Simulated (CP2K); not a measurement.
# GFN2-xTB run of H2CO (formaldehyde)

What is the vertical ionisation energy of H2CO (formaldehyde) at GFN2-xTB? 

The results are computed with CP2K 2026.2.

3 further runs of the same task are left out: 3 that didn't finish.

**The experiment to reproduce.**

NIST CCCBDB quotes, for the gas: vertical ionisation energy 10.88 eV.

The runs below are set against these values where they give the same quantity.

## Step 1: The molecule

H2CO: 4 atoms, total charge 0, spin state singlet. SMILES: `C=O`. Geometry: relaxed at PBE0-D4/def2-TZVP.

Bond lengths: C1–O2 1.195 Å, C1–H3 1.109 Å, C1–H4 1.109 Å. Angles: O2–C1–H3 122.0°, O2–C1–H4 122.0°, H3–C1–H4 116.0°.

## Step 2: A single-point energy at GFN2-xTB

Contents of mol.inp:

```
&GLOBAL
    PROJECT mol
    RUN_TYPE ENERGY
    PRINT_LEVEL MEDIUM
&END GLOBAL

&FORCE_EVAL
    METHOD QUICKSTEP
    &DFT
        CHARGE 0
        MULTIPLICITY 1
        &QS
            METHOD XTB
            EPS_DEFAULT 1.0E-10
            &XTB
                GFN_TYPE TBLITE
                &TBLITE
                    METHOD GFN2
                &END TBLITE
                CHECK_ATOMIC_CHARGES F
            &END XTB
        &END QS
        &POISSON
            PERIODIC NONE
            POISSON_SOLVER ANALYTIC
        &END POISSON
        &SCF
            SCF_GUESS ATOMIC
            EPS_SCF 1.0E-06
            MAX_SCF 150
            ADDED_MOS 4
            &DIAGONALIZATION
                ALGORITHM STANDARD
            &END DIAGONALIZATION
            &MIXING
                METHOD DIRECT_P_MIXING
                ALPHA 0.4
            &END MIXING
            &SMEAR ON
                METHOD FERMI_DIRAC
                ELECTRONIC_TEMPERATURE [K] 300
            &END SMEAR
        &END SCF
        &PRINT
            &MOMENTS
                PERIODIC F
                REFERENCE COM
                MAX_MOMENT 1
            &END MOMENTS
            &MO ON
                ENERGIES T
                OCCUPATION_NUMBERS T
                NDIGITS 6
                &EACH
                    QS_SCF 0
                &END EACH
                ADD_LAST NUMERIC
            &END MO
            &HIRSHFELD OFF
            &END HIRSHFELD
        &END PRINT
    &END DFT
    &SUBSYS
        &CELL
            ABC [angstrom] 17.2 17.7 17.6
            PERIODIC NONE
        &END CELL
        &COORD
            C     -0.002800    -0.002200    -0.003300
            O      0.692000     0.544400     0.801300
            H     -0.544800     0.559700    -0.790500
            H     -0.144300    -1.101900    -0.007500
        &END COORD
        &TOPOLOGY
            &CENTER_COORDINATES
            &END CENTER_COORDINATES
        &END TOPOLOGY
    &END SUBSYS
&END FORCE_EVAL
```

Started as:

```console
$ OMP_NUM_THREADS=1 cp2k.psmp -i mol.inp > mol.out 2>&1
```

The program printed:

```text
CP2K| version string:                                       CP2K version 2026.2
[...]
 GLOBAL| Method name                                                        CP2K
[...]
 GLOBAL| Run type                                                         ENERGY
[...]
                             - Atoms:                                          4
[...]
                             - Spherical basis functions:                     10
[...]
 Number of electrons:                                                         12
[...]
  *** SCF run converged in    11 steps ***
[...]
  Fermi energy:                                                -0.32526493788986
[...]
 TB_DIPOLE| Moment [Debye]         -1.04542313      -0.82234056      -1.21062674
 TB_DIPOLE| Derivative [a.u.]       0.00000000       0.00000000       0.00000000
[...]
 ENERGY| Total FORCE_EVAL ( QS ) energy [hartree]             -7.175530074614325
[...]
```

Run time: 0.28 s. Hardware: 1 thread of Arm Neoverse V1, shared host.

## Step 3: The doublet cation at the same level

Contents of qs.inp:

```
&GLOBAL
  PROJECT qs
  RUN_TYPE ENERGY
  PRINT_LEVEL MEDIUM
&END GLOBAL

&FORCE_EVAL
  METHOD QS
  &DFT
    CHARGE 1
    MULTIPLICITY 2
    UNRESTRICTED_KOHN_SHAM T
    &QS
      METHOD XTB
      EPS_DEFAULT 1.0E-10
      &XTB
        GFN_TYPE TBLITE
        &TBLITE
          METHOD GFN2
        &END TBLITE
        CHECK_ATOMIC_CHARGES F
      &END XTB
    &END QS
    &POISSON
      PERIODIC NONE
      POISSON_SOLVER ANALYTIC
    &END POISSON
    &SCF
      SCF_GUESS ATOMIC
      EPS_SCF 1.0E-06
      MAX_SCF 150
      ADDED_MOS 4
      &DIAGONALIZATION
        ALGORITHM STANDARD
      &END DIAGONALIZATION
      &MIXING
        METHOD DIRECT_P_MIXING
        ALPHA 0.4
      &END MIXING
      &SMEAR ON
        METHOD FERMI_DIRAC
        ELECTRONIC_TEMPERATURE [K] 300
      &END SMEAR
    &END SCF
    &PRINT
      &MOMENTS
        PERIODIC F
        REFERENCE COM
        MAX_MOMENT 1
      &END MOMENTS
      &MO ON
        ENERGIES T
        OCCUPATION_NUMBERS T
        NDIGITS 6
        &EACH
          QS_SCF 0
        &END EACH
        ADD_LAST NUMERIC
      &END MO
      &HIRSHFELD OFF
      &END HIRSHFELD
    &END PRINT
  &END DFT
  &SUBSYS
    &CELL
      ABC 17.2 17.7 17.6
      PERIODIC NONE
    &END CELL
    &COORD
      C     -0.002800    -0.002200    -0.003300
      O      0.692000     0.544400     0.801300
      H     -0.544800     0.559700    -0.790500
      H     -0.144300    -1.101900    -0.007500
    &END COORD
    &TOPOLOGY
      &CENTER_COORDINATES
      &END CENTER_COORDINATES
    &END TOPOLOGY
  &END SUBSYS
&END FORCE_EVAL
```

Started as:

```console
$ OMP_NUM_THREADS=1 cp2k.psmp qs.inp > qs.out
```

The program printed:

```text
CP2K| version string:                                       CP2K version 2026.2
[...]
 GLOBAL| Method name                                                        CP2K
[...]
 GLOBAL| Run type                                                         ENERGY
[...]
                             - Atoms:                                          4
[...]
                             - Spherical basis functions:                     10
[...]
 Number of electrons:                                                          6
[...]
  *** SCF run converged in    14 steps ***
[...]
  Fermi energy:                                                -0.74645114590806
[...]
 TB_DIPOLE| Moment [Debye]         -2.22820112      -1.75315702      -2.58014916
 TB_DIPOLE| Derivative [a.u.]       0.00000000       0.00000000       0.00000000
[...]
 ENERGY| Total FORCE_EVAL ( QS ) energy [hartree]             -6.597351085538828
[...]
```

Run time: 0.31 s. Hardware: 1 thread of Arm Neoverse V1, shared host.

## Step 4: Outcome

At GFN2-xTB:

| quantity | value |
| --- | --- |
| singlet H2CO: total energy | -7.17553 Eh |
| singlet H2CO: dipole moment (from atomic charges alone) | 1.80 D |
| singlet H2CO: HOMO energy | -11.54 eV |
| singlet H2CO: LUMO energy | -7.94 eV |
| singlet H2CO: HOMO–LUMO gap | 3.60 eV |
| doublet cation: total energy | -6.59735 Eh |
| doublet cation: HOMO energy (highest over α and β) | -20.65 eV |
| doublet cation: LUMO energy (lowest over α and β) | -19.98 eV |
| vertical ionisation energy (to the doublet cation) | 15.733 eV |

**Reading.** Removing an electron at fixed nuclei costs 15.73 eV (1518 kJ/mol). The measured vertical value is 10.88 eV (NIST CCCBDB): this level is 4.85 eV (45 %) too high. No empirical shift is applied, and without it xTB methods put this difference several eV too high. The dipole (singlet H2CO) comes from point charges on the atoms alone, without atomic dipoles, so it is partial.
